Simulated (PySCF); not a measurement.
**How well do the runs reproduce experiment for trifluoroethylene?**

**Experimental background.**

From NIST CCCBDB Release 22 (SRD 101), experimental dipoles, for the gas: dipole moment (microwave Stark effect) 1.4 D.

How close the calculation comes is told at the end.

Trifluoroethylene, C2HF3.
Numbering: `[F:1][CH:2]=[C:3]([F:4])[F:5]` (hydrogens: H6 on C2)

Structure used (PBE0-D3(BJ)/def2-TZVP), in Å, numbered top down from 1:
```xyz
6
C2HF3 angstrom
F     -0.3257    0.5416   -1.6551
C     -0.0229   -0.2743   -0.6462
C      0.0440    0.1790    0.5919
F     -0.1687    1.4176    0.9529
F      0.3394   -0.5862    1.6164
H      0.1598   -1.3071   -0.9019
```

Runs made with PySCF (gas phase, on this PBE0-D3(BJ)/def2-TZVP geometry; no spin–orbit coupling):

| level | job | basis functions | wall time |
| --- | --- | --- | --- |
| PBE0-D3(BJ)/def2-TZVP, grid level 2 | geometry optimisation from a GFN2-xTB start shaken at random | 161 | 50 s |
| B97-2/pcSseg-2 | shieldings | 194 | 10 s |
| KT3/pcSseg-2 | shieldings | 194 | 13 s |
| PBE0/pcSseg-2 | shieldings, charges and field gradients | 194 | 11 s |
| wB97X-D/pcSseg-2 | shieldings | 194 | 14 s |
| CAM-B3LYP/aug-cc-pVTZ | 10 singlets by full TDDFT, 4 Tamm–Dancoff triplets, polarisability | 253 | 17 s |
| PBE0/aug-cc-pVTZ | 10 singlets by full TDDFT, 4 Tamm–Dancoff triplets, polarisability, dynamic polarisability | 253 | 19 s |
| wB97X-D/aug-cc-pVTZ | 10 singlets by full TDDFT, 4 Tamm–Dancoff triplets, polarisability, ΔSCF ions | 253 | 33 s |

Hardware: one thread, Intel Xeon 6975P-C (x86_64) (shared host).

Results beside the measurements:

**Dipole moment.** Measured: 1.4 D (NIST CCCBDB Release 22 (SRD 101), experimental dipoles).

```json
{"level": "PBE0-D3(BJ)/def2-TZVP", "computed (D)": "1.22", "computed − measured (D)": "-0.18", "% (from the printed values)": "-13"}
{"level": "B97-2/pcSseg-2", "computed (D)": "1.25", "computed − measured (D)": "-0.15", "% (from the printed values)": "-11"}
{"level": "KT3/pcSseg-2", "computed (D)": "1.15", "computed − measured (D)": "-0.25", "% (from the printed values)": "-18"}
{"level": "PBE0/pcSseg-2", "computed (D)": "1.26", "computed − measured (D)": "-0.14", "% (from the printed values)": "-10"}
{"level": "wB97X-D/pcSseg-2", "computed (D)": "1.28", "computed − measured (D)": "-0.12", "% (from the printed values)": "-9"}
{"level": "CAM-B3LYP/aug-cc-pVTZ", "computed (D)": "1.29", "computed − measured (D)": "-0.11", "% (from the printed values)": "-8"}
{"level": "PBE0/aug-cc-pVTZ", "computed (D)": "1.22", "computed − measured (D)": "-0.18", "% (from the printed values)": "-13"}
{"level": "wB97X-D/aug-cc-pVTZ", "computed (D)": "1.24", "computed − measured (D)": "-0.16", "% (from the printed values)": "-11"}
```

Closest is CAM-B3LYP/aug-cc-pVTZ (-0.11 D), furthest KT3/pcSseg-2 (-0.25 D); one molecule doesn't rank methods. All 8 levels lie below the measurement. The computed dipoles belong to one fixed geometry; measured ones are averaged over vibrations unless marked μe. Magnitudes are compared, not signs.

No measured geometry was used, and the causes of the misses weren't examined.
